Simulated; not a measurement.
# AlSiH3 (triplet): correlated methods under varied settings at distance Al1–H4 along a hydrogen transfer = 1.654 Å

What do other methods and options give for AlSiH3 (triplet) at this geometry, and how long do they take?

Program: an electronic-structure code, Gaussian basis. Level of theory: the settings change from run to run. These are calculated values, not measurements.

15 further runs of the same task are left out: 9 for a known fault of the program, 1 for a mislabelled method, 5 that didn't finish.

### Step 1. What is computed

The geometry derives from fragments relaxed apart (PBE0/def2-TZVP) and kept rigid, so it is no stationary point. A hydrogen atom is moved between rigid fragments.

5 atoms, charge 0, spin multiplicity 3.

Atoms are counted from 1 here; the program's logs count them from 0.

Bond lengths: Al1–H2 1.586 Å, Al1–H3 1.586 Å, Al1–H4 1.654 Å. Angles: H2–Al1–H3 120.0°, H2–Al1–H4 120.0°, H3–Al1–H4 120.0°.

### Step 2. MP2 on ROHF/def2-SVP

Input file in.yaml:

```yaml
crystal:
  periodic: [false, false, false]
  atoms:
    - {symbol: Al, position_ang: [-1.695280, 0.000000, 0.000000]}
    - {symbol: H, position_ang: [-2.488204, 1.373384, 0.000000]}
    - {symbol: H, position_ang: [-2.488204, -1.373384, 0.000000]}
    - {symbol: H, position_ang: [-0.041280, 0.000000, 0.000000]}
    - {symbol: Si, position_ang: [1.808720, 0.000000, 0.000000]}
basis:
  gaussian: {orbitals: def2-SVP}
magnetization: {spin_polarized: false, initial_magnetization: 2}
correlation: {method: mp2, electrons: outside_noble_gas}
output: {forces: true}
```

Command:

```bash
dft run in.yaml --threads 1 --pin off --events-out ev --progress --plain --max-ram 2393MiB
```

The program printed:

```text
Functional definition: HF
  name "HF"
  cite "Fock, Z. Phys. 61, 126 (1930) doi:10.1007/BF01340294"
  parent pbe
  exchange = exact_x
  correlation = 0
482 factors; integrals over basis functions are off by at most 1.9e-3 eV
mean field evaluation 1: about -14483.9320 eV, gradient 9.9e0 eV
mean field evaluation 2: about -14483.9341 eV, gradient 9.9e0 eV
mean field evaluation 4: about -14484.8931 eV, gradient 6.1e-1 eV
mean field evaluation 8: about -14484.8969 eV, gradient 3.5e-4 eV
mean field evaluation 16: about -14484.8901 eV, gradient 4.3e-1 eV
mean field -14484.89688343 eV, -532.3101422503 hartree, gradient 1.2e-6 eV, S^2 2.000000; 2 other end points of the search recorded, 0 dependent functions left out
mean field evaluation 32: about -14484.0820 eV, gradient 4.1e0 eV
10 core orbitals not correlated: weight in the atoms' cores, before any rotation towards them, 1.000 or more for the frozen orbitals, at most 0.000 for the correlated occupied ones
reference -14484.89688343 eV, -532.3101422503 hartree; 6, 4 occupied and 35, 37 virtual orbitals, 482 factors
second order -3.50777332 eV of doubles, -0.06660044 eV of singles
the calculation of the forces begins
Total energy: -14488.47125719 eV, -532.4414980631 hartree
Atom 0 at    -1.695280     0.000000     0.000000 Å, force     0.109874    -0.000000     0.000000 eV/Å
Atom 1 at    -2.488204     1.373384     0.000000 Å, force     0.303325    -0.136836    -0.000000 eV/Å
Atom 2 at    -2.488204    -1.373384     0.000000 Å, force     0.303325     0.136836    -0.000000 eV/Å
Atom 3 at    -0.041280     0.000000     0.000000 Å, force    -0.480840    -0.000000     0.000000 eV/Å
Atom 4 at     1.808720     0.000000     0.000000 Å, force    -0.235685     0.000000    -0.000000 eV/Å
Dipole moment:    -0.570338     0.000000    -0.000000 e Å
```

Run time: 0.94 s. Hardware: 1 thread of Arm Neoverse V1, shared host.

### Step 3. MP2 on UHF/cc-pVDZ

in.yaml: that of step 2 with these lines changed.

```diff
@@ -9,5 +9,5 @@
 basis:
-  gaussian: {orbitals: def2-SVP}
-magnetization: {spin_polarized: false, initial_magnetization: 2}
-correlation: {method: mp2, electrons: outside_noble_gas}
-output: {forces: true}
+  gaussian: {orbitals: cc-pVDZ}
+magnetization: {spin_polarized: true, initial_magnetization: 2}
+correlation: {method: mp2, electrons: valence}
+scf: {lower_state_search: off}
```

Launched as before.

The program printed, shortened:

```text
Functional definition: HF
  name "HF"
  cite "Fock, Z. Phys. 61, 126 (1930) doi:10.1007/BF01340294"
  parent pbe
[...]
495 factors; integrals over basis functions are off by at most 1.8e-3 eV
[...]
mean field -14489.70542570 eV, -532.4868529192 hartree, gradient 6.0e-6 eV, S^2 2.028934; 0 other end points of the search recorded, 0 dependent functions left out
10 core orbitals not correlated: weight in the atoms' cores, before any rotation towards them, 1.000 or more for the frozen orbitals, at most 0.000 for the correlated occupied ones
reference -14489.70542570 eV, -532.4868529192 hartree; 6, 4 occupied and 35, 37 virtual orbitals, 495 factors
second order -3.52809116 eV of doubles, -0.00000000 eV of singles
Total energy: -14493.23351686 eV, -532.6165078781 hartree
Checks for a lower state left out: stability, starts, cluster_reference, orbital_swaps, neighbouring_geometries, increment
```

Wall time 0.36 s (1 thread of Arm Neoverse V1, shared host).

From the report: ⟨S²⟩ of the determinant 2.029 (pure triplet: 2.00).

### Step 4. CCSD on ROHF/cc-pVDZ

in.yaml: that of step 3 with these lines changed.

```diff
@@ -10,4 +10,4 @@
   gaussian: {orbitals: cc-pVDZ}
-magnetization: {spin_polarized: true, initial_magnetization: 2}
-correlation: {method: mp2, electrons: valence}
+magnetization: {spin_polarized: false, initial_magnetization: 2}
+correlation: {method: ccsd, electrons: valence}
 scf: {lower_state_search: off}
```

Same command.

The program printed, shortened:

```text
Functional definition: HF
  name "HF"
  cite "Fock, Z. Phys. 61, 126 (1930) doi:10.1007/BF01340294"
  parent pbe
[...]
495 factors; integrals over basis functions are off by at most 1.8e-3 eV
[...]
mean field -14489.57424629 eV, -532.4820321651 hartree, gradient 7.0e-7 eV, S^2 2.000000; 0 other end points of the search recorded, 0 dependent functions left out
10 core orbitals not correlated: weight in the atoms' cores, before any rotation towards them, 1.000 or more for the frozen orbitals, at most 0.000 for the correlated occupied ones
reference -14489.57424629 eV, -532.4820321651 hartree; 6, 4 occupied and 35, 37 virtual orbitals, 495 factors
second order -3.60597453 eV of doubles, -0.06775723 eV of singles
cycle   1  -4.48123958 eV  change   -8.1e-1 eV  update   7.5e-2
[...]
cycle  11  -4.79514851 eV  change    1.8e-6 eV  update   6.8e-6
Total energy: -14494.36939480 eV, -532.6582506224 hartree
Checks for a lower state left out: stability, starts, cluster_reference, orbital_swaps, neighbouring_geometries, increment
```

Wall time 0.78 s (1 thread of Arm Neoverse V1, shared host).

From the report: correlation -4.7951 eV; T1 0.022; largest double amplitude 0.06.

### Step 5. HF/cc-pVDZ

in.yaml: that of step 4 with these lines changed.

```diff
@@ -11,3 +11,3 @@
 magnetization: {spin_polarized: false, initial_magnetization: 2}
-correlation: {method: ccsd, electrons: valence}
-scf: {lower_state_search: off}
+hamiltonian: {xc: hf}
+output: {orbitals: {seedname: orbitals}}
```

The command is unchanged.

The program printed:

```text
Functional definition: HF
  name "HF"
  cite "Fock, Z. Phys. 61, 126 (1930) doi:10.1007/BF01340294"
  parent pbe
  exchange = exact_x
  correlation = 0
495 factors; integrals over basis functions are off by at most 1.8e-3 eV
mean field evaluation 1: about -14488.6179 eV, gradient 9.6e0 eV
mean field evaluation 2: about -14488.6197 eV, gradient 9.6e0 eV
mean field evaluation 4: about -14489.5699 eV, gradient 6.1e-1 eV
mean field evaluation 8: about -14489.5742 eV, gradient 5.3e-4 eV
mean field evaluation 16: about -14489.3461 eV, gradient 1.4e0 eV
mean field evaluation 32: about -14489.1743 eV, gradient 2.2e0 eV
mean field -14489.57424629 eV, -532.4820321651 hartree, gradient 1.7e-5 eV, S^2 2.000000; 0 other end points of the search recorded, 0 dependent functions left out
reference -14489.57424629 eV, -532.4820321651 hartree; 16, 14 occupied and 35, 37 virtual orbitals, 495 factors
Total energy: -14489.57424629 eV, -532.4820321651 hartree
```

Wall time 0.57 s (1 thread of Arm Neoverse V1, shared host).

### Step 6. MP2 on UHF/STO-3G

in.yaml: that of step 5 with these lines changed.

```diff
@@ -9,5 +9,5 @@
 basis:
-  gaussian: {orbitals: cc-pVDZ}
-magnetization: {spin_polarized: false, initial_magnetization: 2}
-hamiltonian: {xc: hf}
-output: {orbitals: {seedname: orbitals}}
+  gaussian: {orbitals: STO-3G}
+magnetization: {spin_polarized: true, initial_magnetization: 2}
+correlation: {method: mp2, electrons: all}
+scf: {lower_state_search: light}
```

Same command.

The program printed:

```text
Functional definition: HF
  name "HF"
  cite "Fock, Z. Phys. 61, 126 (1930) doi:10.1007/BF01340294"
  parent pbe
  exchange = exact_x
  correlation = 0
221 factors; integrals over basis functions are off by at most 9.0e-5 eV
mean field evaluation 1: about -14316.7181 eV, gradient 1.0e1 eV
mean field evaluation 2: about -14316.7224 eV, gradient 1.0e1 eV
mean field evaluation 4: about -14317.9344 eV, gradient 5.8e-1 eV
mean field evaluation 8: about -14317.9386 eV, gradient 2.9e-6 eV
mean field evaluation 16: about -14317.0379 eV, gradient 2.8e-6 eV
mean field evaluation 32: about -14317.0216 eV, gradient 2.3e-6 eV
mean field evaluation 64: about -14317.9386 eV, gradient 1.7e-6 eV
mean field -14317.93855149 eV, -526.1745367199 hartree, gradient 1.7e-6 eV, S^2 2.003645; 10 other end points of the search recorded, 0 dependent functions left out
reference -14317.93855149 eV, -526.1745367199 hartree; 16, 14 occupied and 5, 7 virtual orbitals, 221 factors
second order -1.48734335 eV of doubles, -0.00000000 eV of singles
Total energy: -14319.42589484 eV, -526.2291955798 hartree
```

It took 0.27 s on 1 thread of Arm Neoverse V1, shared host.

From the report: ⟨S²⟩ of the determinant 2.004 (pure triplet: 2.00).

### Step 7. NEVPT2(6,5)/cc-pVDZ

in.yaml: that of step 6 with these lines changed.

```diff
@@ -9,5 +9,5 @@
 basis:
-  gaussian: {orbitals: STO-3G}
-magnetization: {spin_polarized: true, initial_magnetization: 2}
-correlation: {method: mp2, electrons: all}
-scf: {lower_state_search: light}
+  gaussian: {orbitals: cc-pVDZ}
+magnetization: {spin_polarized: false, initial_magnetization: 2}
+correlation: {method: sc_nevpt2, electrons: valence, active_space: {window: {electrons: 6, orbitals: 5}}}
+accuracy: high
```

Same command.

The program printed, shortened:

```text
Functional definition: HF
  name "HF"
  cite "Fock, Z. Phys. 61, 126 (1930) doi:10.1007/BF01340294"
  parent pbe
[...]
1064 factors; integrals over basis functions are off by at most 3.9e-9 eV
[...]
mean field -14489.57430435 eV, -532.4820342986 hartree, gradient 1.8e-8 eV, S^2 2.000000; 2 other end points of the search recorded, 0 dependent functions left out
reference -14489.57430435 eV, -532.4820342986 hartree; 16, 14 occupied and 35, 37 virtual orbitals, 1064 factors
state -14489.97152297 eV, -532.4966318136 hartree
state -14489.97152297 eV, -532.4966318136 hartree; corrected -14493.18231852 eV, -532.6146263740 hartree
state -14489.95901371 eV, -532.4961721069 hartree
state -14489.95901371 eV, -532.4961721069 hartree; corrected -14493.18578572 eV, -532.6147537911 hartree
state -14489.95901371 eV, -532.4961721069 hartree; corrected -14493.18578572 eV, -532.6147537911 hartree
state -14489.93108869 eV, -532.4951458814 hartree
state -14489.93108869 eV, -532.4951458814 hartree; corrected -14493.10267577 eV, -532.6116995567 hartree
state -14489.95901371 eV, -532.4961721069 hartree; corrected -14493.18578572 eV, -532.6147537911 hartree
WARN: 1 active orbitals are nearly empty or full. The corrections depend on them more than the energy does, and are more stable in an active space without them
WARN: the results are in doubt because another end's mean lies 0.013 eV lower, and its corrected mean 0.003 eV higher
Total energy: -14493.18578572 eV, -532.6147537911 hartree
In doubt: another end's mean lies 0.013 eV lower, and its corrected mean 0.003 eV higher
```

Run time: 7.5 s. Hardware: 1 thread of Arm Neoverse V1, shared host.

From the report: 48 determinants; active occupations 2.00, 1.98, 1.00, 1.00, 0.02. Mind the lines of doubt at the end of the log.

### Step 8. BCCD(T) on ROHF/cc-pVDZ

in.yaml: that of step 7 with these lines changed.

```diff
@@ -11,3 +11,3 @@
 magnetization: {spin_polarized: false, initial_magnetization: 2}
-correlation: {method: sc_nevpt2, electrons: valence, active_space: {window: {electrons: 6, orbitals: 5}}}
+correlation: {method: bccd_t, electrons: outside_noble_gas}
 accuracy: high
```

Same command.

The program printed, shortened:

```text
Functional definition: HF
  name "HF"
  cite "Fock, Z. Phys. 61, 126 (1930) doi:10.1007/BF01340294"
  parent pbe
[...]
1064 factors; integrals over basis functions are off by at most 3.9e-9 eV
[...]
mean field -14489.57430435 eV, -532.4820342986 hartree, gradient 1.8e-8 eV, S^2 2.000000; 6 other end points of the search recorded, 0 dependent functions left out
[...]
determinant -14489.57430435 eV, -532.4820342986 hartree, with singles and doubles -14494.36968957 eV, -532.6582614550 hartree
determinant -14488.13026061 eV, -532.4289666700 hartree, with singles and doubles -14493.07209610 eV, -532.6105757744 hartree
determinant -14488.09070816 eV, -532.4275131442 hartree, with singles and doubles -14493.02791166 eV, -532.6089520265 hartree
determinant -14487.05956463 eV, -532.3896193186 hartree, with singles and doubles -14492.09334897 eV, -532.5746074810 hartree
determinant -14486.84360492 eV, -532.3816829457 hartree, with singles and doubles -14492.14519112 eV, -532.5765126448 hartree
10 core orbitals not correlated: weight in the atoms' cores, before any rotation towards them, 1.000 or more for the frozen orbitals, at most 0.000 for the correlated occupied ones
reference -14489.57430435 eV, -532.4820342986 hartree; 6, 4 occupied and 35, 37 virtual orbitals, 1064 factors
second order -3.60603058 eV of doubles, -0.06775730 eV of singles
cycle   1  -4.79511451 eV  change    2.7e-4 eV  update   3.7e-3
[...]
cycle  22  -4.79188702 eV  change  -2.7e-10 eV  update  7.9e-10
perturbative correction -0.10216397 eV, -0.0037544567 hartree
Total energy: -14494.46835534 eV, -532.6618873554 hartree
```

Run time: 7.5 s. Hardware: 1 thread of Arm Neoverse V1, shared host.

From the report: correlation -4.8941 eV; largest double amplitude 0.06.

### Step 9. CCSDT(Q)/STO-3G

in.yaml: that of step 8 with these lines changed.

```diff
@@ -9,5 +9,5 @@
 basis:
-  gaussian: {orbitals: cc-pVDZ}
+  gaussian: {orbitals: STO-3G}
 magnetization: {spin_polarized: false, initial_magnetization: 2}
-correlation: {method: bccd_t, electrons: outside_noble_gas}
-accuracy: high
+hamiltonian: {xc: {name: PBE0}}
+correlation: {method: ccsdt_q, electrons: all}
```

The command is unchanged.

The program printed, shortened:

```text
Functional definition: PBE0
  name "PBE0"
  cite "Adamo & Barone, J. Chem. Phys. 110, 6158 (1999) doi:10.1063/1.478522"
  cite "Perdew, Burke & Ernzerhof, Phys. Rev. Lett. 77, 3865 (1996) doi:10.1103/PhysRevLett.77.3865"
  parent pbe
[...]
335 factors; integrals over basis functions are off by at most 2.8e-8 eV
[...]
mean field -14339.60788757 eV, -526.9708701329 hartree, gradient 1.4e-6 eV, S^2 2.000000; 6 other end points of the search recorded, 0 dependent functions left out
[...]
reference -14317.64313123 eV, -526.1636802257 hartree; 16, 14 occupied and 5, 7 virtual orbitals, 335 factors
second order -1.60410480 eV of doubles, -0.23617978 eV of singles
cycle   1  -2.16509286 eV  change   -3.3e-1 eV  update   5.8e-2
[...]
cycle  15  -2.42567545 eV  change   -2.0e-6 eV  update   3.3e-6
perturbative correction -0.00100348 eV, -0.0000368771 hartree
Total energy: -14320.06981016 eV, -526.2528590313 hartree
```

Run time: 27 s. Hardware: 1 thread of Arm Neoverse V1, shared host; peak memory 0.96 GiB.

From the report: correlation -2.4267 eV; T1 0.013; largest double amplitude 0.09. The orbitals are Kohn-Sham ones, so correlation energy and T1 don't compare with those on Hartree-Fock orbitals.

### Step 10. The runs in one table

Where basis and cores are those of an earlier UCCSDT(Q)/cc-pVDZ run (-14494.5026 eV), and the state is the same kind, the miss against it is given. † marks a result that the program doubts.

| level | correlated | functions | energy (eV) | from UCCSDT(Q) (meV) | time |
| --- | --- | --- | --- | --- | --- |
| MP2 on ROHF/def2-SVP | outside noble gas | 51 | -14488.4713 |  | 0.94 s |
| MP2 on UHF/cc-pVDZ | valence | 51 | -14493.2335 | 1269.1 | 0.36 s |
| CCSD on ROHF/cc-pVDZ | valence | 51 | -14494.3694 | 133.3 | 0.78 s |
| HF/cc-pVDZ |  | 51 | -14489.5742 | 4928.4 | 0.57 s |
| MP2 on UHF/STO-3G | all | 21 | -14319.4259 |  | 0.27 s |
| NEVPT2(6,5)/cc-pVDZ † | valence | 51 | -14493.1858 |  | 7.5 s |
| BCCD(T) on ROHF/cc-pVDZ | outside noble gas | 51 | -14494.4684 | 34.3 | 7.5 s |
| CCSDT(Q)/STO-3G (on PBE0 orbitals) | all | 21 | -14320.0698 |  | 27 s |

### Step 11. Summary of results

| quantity | value |
| --- | --- |
| runs | 8 |
| quickest | MP2 on UHF/STO-3G, 0.27 s |
| slowest | CCSDT(Q)/STO-3G (on PBE0 orbitals), 27 s |

What this shows: Total energies in different bases, with other cores or another treatment of relativity can't be set against each other. CCSDT(Q)/STO-3G (on PBE0 orbitals) took 98 times as long as MP2 on UHF/STO-3G; the jobs differ in more than the method. Among the correlated runs with a miss given, it spans +34 to +1269 meV. Hartree-Fock, CASSCF and CASCI lack dynamic correlation by design.
